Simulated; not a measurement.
# AlNH (quartet): wB97M-V, HSE06 over a scan of the distance Al1–H3, 6-31G, part 2 of 3

Gaussian basis; 6-31G, all electrons in the functionals. The steps go on from the part before.

### 8 wB97M-V, 2.534 Å

The input, in.yaml:

```yaml
crystal:
  periodic: [false, false, false]
  atoms:
    - {symbol: Al, position_ang: [0.000000, -0.124047, 0.606754]}
    - {symbol: N, position_ang: [0.000000, 0.088141, -1.300414]}
    - {symbol: H, position_ang: [0.000000, 2.095786, 1.828841]}
basis:
  gaussian: {orbitals: 6-31G}
magnetization: {spin_polarized: true, initial_magnetization: 3}
hamiltonian: {xc: {name: wB97M-V}}
output: {forces: true, orbitals: {seedname: orbitals}}
```

Run with:

```
$ dft run in.yaml --threads 1 --pin off --events-out ev --progress --plain --max-ram 2393MiB
```

Standard output:

```text
Functional definition: wB97M-V
  name "wB97M-V"
  cite "Mardirossian & Head-Gordon, J. Chem. Phys. 144, 214110 (2016) doi:10.1063/1.4952647"
  cite "Becke, J. Chem. Phys. 107, 8554 (1997) doi:10.1063/1.475007"
  cite "Vydrov & Van Voorhis, J. Chem. Phys. 133, 244103 (2010) doi:10.1063/1.3521275"
  # Of w^i u^j: cxij and so on, Table III.
  parameter omega = 0.3/bohr
  parameter cx = 0.15
  parameter cx01 = 1.007
  parameter cx10 = 0.259
  parameter css00 = 0.443
  parameter css04 = -1.437
  parameter css10 = -4.535
  parameter css20 = -3.390
  parameter css43 = 4.278
  parameter cos00 = 1.000
  parameter cos10 = 1.358
  parameter cos20 = 2.924
  parameter cos21 = -8.812
  parameter cos60 = -1.390
  parameter cos61 = 9.142
  parameter b = 6.0
  parameter c = 0.01
  gx(w, u) = 1 - cx + cx01*u + cx10*w
  gss(w, u) = css00 + css04*u^4 + css10*w + css20*w^2 + css43*w^4*u^3
  gos(w, u) = cos00 + cos10*w + (cos20 + cos21*u)*w^2 + (cos60 + cos61*u)*w^6
  exchange = spin_sum(e_x_unif_sr(omega)*gx(b97_w, b97_u_x)) + cx*exact_x_sr(omega) + exact_x_lr(omega)
  correlation = spin_sum(e_c_pw_mod_same_spin*gss(b97_w, b97_u_same))
      + integral(e_c_pw_mod_opposite_spin*gos(b97_w_opposite, b97_u_opposite)) + vv10(b, c)
302 factors; integrals over basis functions are off by at most 1.7e-4 eV
121 factors; integrals over basis functions are off by at most 7.9e-6 eV
mean field evaluation 1: about -8091.7380 eV, gradient 2.1e1 eV
mean field evaluation 2: about -8088.8176 eV, gradient 3.1e1 eV
mean field evaluation 4: about -8094.7089 eV, gradient 9.2e-1 eV
mean field evaluation 8: about -8094.8322 eV, gradient 4.0e-1 eV
mean field evaluation 16: about -8094.8969 eV, gradient 4.2e-2 eV
mean field evaluation 32: about -8094.8971 eV, gradient 5.0e-5 eV
mean field -8094.89705647 eV, -297.4819799069 hartree, gradient 1.6e-5 eV, S^2 3.809643; 3 other end points of the search recorded, 0 dependent functions left out
the calculation of the forces begins
reference -8094.89709496 eV, -297.4819813216 hartree; 12, 9 occupied and 12, 15 virtual orbitals, 302 factors
Total energy: -8094.89709496 eV, -297.4819813216 hartree
Atom 0 at     0.000000    -0.124047     0.606754 Å, force     0.000000     0.854113     1.660102 eV/Å
Atom 1 at     0.000000     0.088141    -1.300414 Å, force    -0.000000     0.158840    -1.068067 eV/Å
Atom 2 at     0.000000     2.095786     1.828841 Å, force    -0.000000    -1.012953    -0.592035 eV/Å
Dipole moment:    -0.000000    -0.391464     0.233130 e Å
```

Run time: 3.5 s. Hardware: 1 thread of Intel Xeon 6975P-C, shared host.

From the report: ⟨S²⟩ of the determinant 3.810 (pure quartet: 3.75).

From 1.612 Å: +31.5 kcal/mol.

### 9 wB97M-V, 2.991 Å

The input, in.yaml:

```yaml
crystal:
  periodic: [false, false, false]
  atoms:
    - {symbol: Al, position_ang: [0.000000, -0.133656, 0.601464]}
    - {symbol: N, position_ang: [0.000000, 0.078532, -1.305704]}
    - {symbol: H, position_ang: [0.000000, 2.486518, 2.043951]}
basis:
  gaussian: {orbitals: 6-31G}
magnetization: {spin_polarized: true, initial_magnetization: 3}
hamiltonian: {xc: {name: wB97M-V}}
output: {orbitals: {seedname: orbitals}}
```

Same command.

Standard output, cut to the lines that bear on the results:

```text
Functional definition: wB97M-V
  name "wB97M-V"
  cite "Mardirossian & Head-Gordon, J. Chem. Phys. 144, 214110 (2016) doi:10.1063/1.4952647"
  cite "Becke, J. Chem. Phys. 107, 8554 (1997) doi:10.1063/1.475007"
  cite "Vydrov & Van Voorhis, J. Chem. Phys. 133, 244103 (2010) doi:10.1063/1.3521275"
  # Of w^i u^j: cxij and so on, Table III.
[...]
  gx(w, u) = 1 - cx + cx01*u + cx10*w
[...]
302 factors; integrals over basis functions are off by at most 2.3e-4 eV
121 factors; integrals over basis functions are off by at most 1.1e-5 eV
[...]
mean field -8094.60550874 eV, -297.4712657255 hartree, gradient 5.5e-6 eV, S^2 3.789942; 3 other end points of the search recorded, 0 dependent functions left out
reference -8094.60554745 eV, -297.4712671480 hartree; 12, 9 occupied and 12, 15 virtual orbitals, 302 factors
Total energy: -8094.60554745 eV, -297.4712671480 hartree
```

Wall time 3.8 s (1 thread of Intel Xeon 6975P-C, shared host).

From the report: ⟨S²⟩ of the determinant 3.790 (pure quartet: 3.75).

From 1.612 Å: +38.2 kcal/mol.

### 10 wB97M-V, 3.553 Å

The input, in.yaml:

```yaml
crystal:
  periodic: [false, false, false]
  atoms:
    - {symbol: Al, position_ang: [0.000000, -0.145472, 0.594959]}
    - {symbol: N, position_ang: [0.000000, 0.066716, -1.312209]}
    - {symbol: H, position_ang: [0.000000, 2.967025, 2.308485]}
basis:
  gaussian: {orbitals: 6-31G}
magnetization: {spin_polarized: true, initial_magnetization: 3}
hamiltonian: {xc: {name: wB97M-V}}
output: {orbitals: {seedname: orbitals}}
```

Launched as before.

Standard output, cut to the lines that bear on the results:

```text
Functional definition: wB97M-V
  name "wB97M-V"
  cite "Mardirossian & Head-Gordon, J. Chem. Phys. 144, 214110 (2016) doi:10.1063/1.4952647"
  cite "Becke, J. Chem. Phys. 107, 8554 (1997) doi:10.1063/1.475007"
  cite "Vydrov & Van Voorhis, J. Chem. Phys. 133, 244103 (2010) doi:10.1063/1.3521275"
  # Of w^i u^j: cxij and so on, Table III.
[...]
  gx(w, u) = 1 - cx + cx01*u + cx10*w
[...]
303 factors; integrals over basis functions are off by at most 2.1e-4 eV
121 factors; integrals over basis functions are off by at most 3.0e-5 eV
[...]
mean field -8094.54327783 eV, -297.4689787816 hartree, gradient 1.0e-5 eV, S^2 3.760210; 4 other end points of the search recorded, 0 dependent functions left out
reference -8094.54331600 eV, -297.4689801845 hartree; 12, 9 occupied and 12, 15 virtual orbitals, 303 factors
Total energy: -8094.54331600 eV, -297.4689801845 hartree
```

Wall time 5.5 s (1 thread of Intel Xeon 6975P-C, shared host).

From the report: ⟨S²⟩ of the determinant 3.760 (pure quartet: 3.75).

From 1.612 Å: +39.6 kcal/mol.

### 11 wB97M-V, 4.306 Å

The input, in.yaml:

```yaml
crystal:
  periodic: [false, false, false]
  atoms:
    - {symbol: Al, position_ang: [0.000000, -0.161304, 0.586243]}
    - {symbol: N, position_ang: [0.000000, 0.050884, -1.320925]}
    - {symbol: H, position_ang: [0.000000, 3.610835, 2.662923]}
basis:
  gaussian: {orbitals: 6-31G}
magnetization: {spin_polarized: true, initial_magnetization: 3}
hamiltonian: {xc: {name: wB97M-V}}
output: {forces: true, orbitals: {seedname: orbitals}}
```

Same command.

Standard output:

```text
Functional definition: wB97M-V
  name "wB97M-V"
  cite "Mardirossian & Head-Gordon, J. Chem. Phys. 144, 214110 (2016) doi:10.1063/1.4952647"
  cite "Becke, J. Chem. Phys. 107, 8554 (1997) doi:10.1063/1.475007"
  cite "Vydrov & Van Voorhis, J. Chem. Phys. 133, 244103 (2010) doi:10.1063/1.3521275"
  # Of w^i u^j: cxij and so on, Table III.
  parameter omega = 0.3/bohr
  parameter cx = 0.15
  parameter cx01 = 1.007
  parameter cx10 = 0.259
  parameter css00 = 0.443
  parameter css04 = -1.437
  parameter css10 = -4.535
  parameter css20 = -3.390
  parameter css43 = 4.278
  parameter cos00 = 1.000
  parameter cos10 = 1.358
  parameter cos20 = 2.924
  parameter cos21 = -8.812
  parameter cos60 = -1.390
  parameter cos61 = 9.142
  parameter b = 6.0
  parameter c = 0.01
  gx(w, u) = 1 - cx + cx01*u + cx10*w
  gss(w, u) = css00 + css04*u^4 + css10*w + css20*w^2 + css43*w^4*u^3
  gos(w, u) = cos00 + cos10*w + (cos20 + cos21*u)*w^2 + (cos60 + cos61*u)*w^6
  exchange = spin_sum(e_x_unif_sr(omega)*gx(b97_w, b97_u_x)) + cx*exact_x_sr(omega) + exact_x_lr(omega)
  correlation = spin_sum(e_c_pw_mod_same_spin*gss(b97_w, b97_u_same))
      + integral(e_c_pw_mod_opposite_spin*gos(b97_w_opposite, b97_u_opposite)) + vv10(b, c)
303 factors; integrals over basis functions are off by at most 1.3e-4 eV
121 factors; integrals over basis functions are off by at most 3.1e-5 eV
mean field evaluation 1: about -8089.1763 eV, gradient 2.8e1 eV
mean field evaluation 2: about -8073.3838 eV, gradient 5.7e1 eV
mean field evaluation 4: about -8094.3096 eV, gradient 1.3e0 eV
mean field evaluation 8: about -8094.3824 eV, gradient 2.1e-1 eV
mean field evaluation 16: about -8094.3852 eV, gradient 4.1e-3 eV
mean field evaluation 32: about -8094.5385 eV, gradient 1.0e-5 eV
mean field -8094.53846577 eV, -297.4688019417 hartree, gradient 2.6e-6 eV, S^2 3.755193; 4 other end points of the search recorded, 0 dependent functions left out
the calculation of the forces begins
reference -8094.53850527 eV, -297.4688033935 hartree; 12, 9 occupied and 12, 15 virtual orbitals, 303 factors
Total energy: -8094.53850527 eV, -297.4688033935 hartree
Atom 0 at     0.000000    -0.161304     0.586243 Å, force    -0.000000    -0.136948     1.251585 eV/Å
Atom 1 at     0.000000     0.050884    -1.320925 Å, force    -0.000000     0.141407    -1.247828 eV/Å
Atom 2 at     0.000000     3.610835     2.662923 Å, force     0.000000    -0.004459    -0.003757 eV/Å
Dipole moment:     0.000000    -0.026796     0.354982 e Å
```

It took 6 s on 1 thread of Intel Xeon 6975P-C, shared host.

From the report: ⟨S²⟩ of the determinant 3.755 (pure quartet: 3.75).

From 1.612 Å: +39.7 kcal/mol.

### 12 wB97M-V, 5.478 Å

The input, in.yaml:

```yaml
crystal:
  periodic: [false, false, false]
  atoms:
    - {symbol: Al, position_ang: [0.000000, -0.185945, 0.572677]}
    - {symbol: N, position_ang: [0.000000, 0.026243, -1.334491]}
    - {symbol: H, position_ang: [0.000000, 4.612889, 3.214585]}
basis:
  gaussian: {orbitals: 6-31G}
magnetization: {spin_polarized: true, initial_magnetization: 3}
hamiltonian: {xc: {name: wB97M-V}}
output: {forces: true, orbitals: {seedname: orbitals}}
```

Same command.

Standard output:

```text
Functional definition: wB97M-V
  name "wB97M-V"
  cite "Mardirossian & Head-Gordon, J. Chem. Phys. 144, 214110 (2016) doi:10.1063/1.4952647"
  cite "Becke, J. Chem. Phys. 107, 8554 (1997) doi:10.1063/1.475007"
  cite "Vydrov & Van Voorhis, J. Chem. Phys. 133, 244103 (2010) doi:10.1063/1.3521275"
  # Of w^i u^j: cxij and so on, Table III.
  parameter omega = 0.3/bohr
  parameter cx = 0.15
  parameter cx01 = 1.007
  parameter cx10 = 0.259
  parameter css00 = 0.443
  parameter css04 = -1.437
  parameter css10 = -4.535
  parameter css20 = -3.390
  parameter css43 = 4.278
  parameter cos00 = 1.000
  parameter cos10 = 1.358
  parameter cos20 = 2.924
  parameter cos21 = -8.812
  parameter cos60 = -1.390
  parameter cos61 = 9.142
  parameter b = 6.0
  parameter c = 0.01
  gx(w, u) = 1 - cx + cx01*u + cx10*w
  gss(w, u) = css00 + css04*u^4 + css10*w + css20*w^2 + css43*w^4*u^3
  gos(w, u) = cos00 + cos10*w + (cos20 + cos21*u)*w^2 + (cos60 + cos61*u)*w^6
  exchange = spin_sum(e_x_unif_sr(omega)*gx(b97_w, b97_u_x)) + cx*exact_x_sr(omega) + exact_x_lr(omega)
  correlation = spin_sum(e_c_pw_mod_same_spin*gss(b97_w, b97_u_same))
      + integral(e_c_pw_mod_opposite_spin*gos(b97_w_opposite, b97_u_opposite)) + vv10(b, c)
302 factors; integrals over basis functions are off by at most 2.0e-4 eV
121 factors; integrals over basis functions are off by at most 3.8e-5 eV
mean field evaluation 1: about -8089.1476 eV, gradient 2.8e1 eV
mean field evaluation 2: about -8073.1473 eV, gradient 5.7e1 eV
mean field evaluation 4: about -8094.2984 eV, gradient 1.3e0 eV
mean field evaluation 8: about -8094.3732 eV, gradient 2.1e-1 eV
mean field evaluation 16: about -8094.3761 eV, gradient 1.5e-3 eV
mean field evaluation 32: about -8094.5293 eV, gradient 6.6e-4 eV
mean field -8094.52925810 eV, -297.4684635664 hartree, gradient 8.6e-6 eV, S^2 3.755134; 4 other end points of the search recorded, 0 dependent functions left out
the calculation of the forces begins
reference -8094.52929941 eV, -297.4684650844 hartree; 12, 9 occupied and 12, 15 virtual orbitals, 302 factors
Total energy: -8094.52929941 eV, -297.4684650844 hartree
Atom 0 at     0.000000    -0.185945     0.572677 Å, force     0.000000    -0.133617     1.248129 eV/Å
Atom 1 at     0.000000     0.026243    -1.334491 Å, force    -0.000000     0.138624    -1.245345 eV/Å
Atom 2 at     0.000000     4.612889     3.214585 Å, force     0.000000    -0.005007    -0.002784 eV/Å
Dipole moment:    -0.000000    -0.037739     0.348096 e Å
```

Wall time 4.8 s (1 thread of Intel Xeon 6975P-C, shared host).

From the report: ⟨S²⟩ of the determinant 3.755 (pure quartet: 3.75).

From 1.612 Å: +40.0 kcal/mol.

### 13 HSE06, 1.266 Å

The input, in.yaml:

```yaml
crystal:
  periodic: [false, false, false]
  atoms:
    - {symbol: Al, position_ang: [0.000000, -0.097387, 0.621431]}
    - {symbol: N, position_ang: [0.000000, 0.114801, -1.285737]}
    - {symbol: H, position_ang: [0.000000, 1.011653, 1.231992]}
basis:
  gaussian: {orbitals: 6-31G}
magnetization: {spin_polarized: true, initial_magnetization: 3}
hamiltonian: {xc: {name: HSE06}}
```

The command is unchanged.

Standard output, cut to the lines that bear on the results:

```text
Functional definition: HSE06
  name "HSE06"
  cite "Heyd, Scuseria & Ernzerhof, J. Chem. Phys. 118, 8207 (2003) doi:10.1063/1.1564060"
  cite "Krukau, Vydrov, Izmaylov & Scuseria, J. Chem. Phys. 125, 224106 (2006) doi:10.1063/1.2404663"
  cite "Heyd & Scuseria, J. Chem. Phys. 120, 7274 (2004) doi:10.1063/1.1668634"
  cite "Ernzerhof & Perdew, J. Chem. Phys. 109, 3313 (1998) doi:10.1063/1.476928"
[...]
302 factors; integrals over basis functions are off by at most 1.6e-4 eV
47 factors; integrals over basis functions are off by at most 6.2e-7 eV
[...]
mean field -8090.88381655 eV, -297.3344960603 hartree, gradient 1.6e-5 eV, S^2 3.755091; 3 other end points of the search recorded, 0 dependent functions left out
reference -8090.88385451 eV, -297.3344974552 hartree; 12, 9 occupied and 12, 15 virtual orbitals, 302 factors
Total energy: -8090.88385451 eV, -297.3344974552 hartree
```

Run time: 0.66 s. Hardware: 1 thread of Intel Xeon 6975P-C, shared host.

From the report: ⟨S²⟩ of the determinant 3.755 (pure quartet: 3.75).

### 14 HSE06, 1.428 Å

The input, in.yaml:

```yaml
crystal:
  periodic: [false, false, false]
  atoms:
    - {symbol: Al, position_ang: [0.000000, -0.100794, 0.619556]}
    - {symbol: N, position_ang: [0.000000, 0.111394, -1.287612]}
    - {symbol: H, position_ang: [0.000000, 1.150162, 1.308246]}
basis:
  gaussian: {orbitals: 6-31G}
magnetization: {spin_polarized: true, initial_magnetization: 3}
hamiltonian: {xc: {name: HSE06}}
```

Same command.

Standard output, cut to the lines that bear on the results:

```text
Functional definition: HSE06
  name "HSE06"
  cite "Heyd, Scuseria & Ernzerhof, J. Chem. Phys. 118, 8207 (2003) doi:10.1063/1.1564060"
  cite "Krukau, Vydrov, Izmaylov & Scuseria, J. Chem. Phys. 125, 224106 (2006) doi:10.1063/1.2404663"
  cite "Heyd & Scuseria, J. Chem. Phys. 120, 7274 (2004) doi:10.1063/1.1668634"
  cite "Ernzerhof & Perdew, J. Chem. Phys. 109, 3313 (1998) doi:10.1063/1.476928"
[...]
302 factors; integrals over basis functions are off by at most 1.3e-4 eV
47 factors; integrals over basis functions are off by at most 9.3e-7 eV
[...]
mean field -8091.86849047 eV, -297.3706821594 hartree, gradient 3.8e-5 eV, S^2 3.755718; 3 other end points of the search recorded, 0 dependent functions left out
reference -8091.86852796 eV, -297.3706835370 hartree; 12, 9 occupied and 12, 15 virtual orbitals, 302 factors
Total energy: -8091.86852796 eV, -297.3706835370 hartree
```

Run time: 0.63 s. Hardware: 1 thread of Intel Xeon 6975P-C, shared host.

From the report: ⟨S²⟩ of the determinant 3.756 (pure quartet: 3.75).

(Part 2 of 3 ends here.)
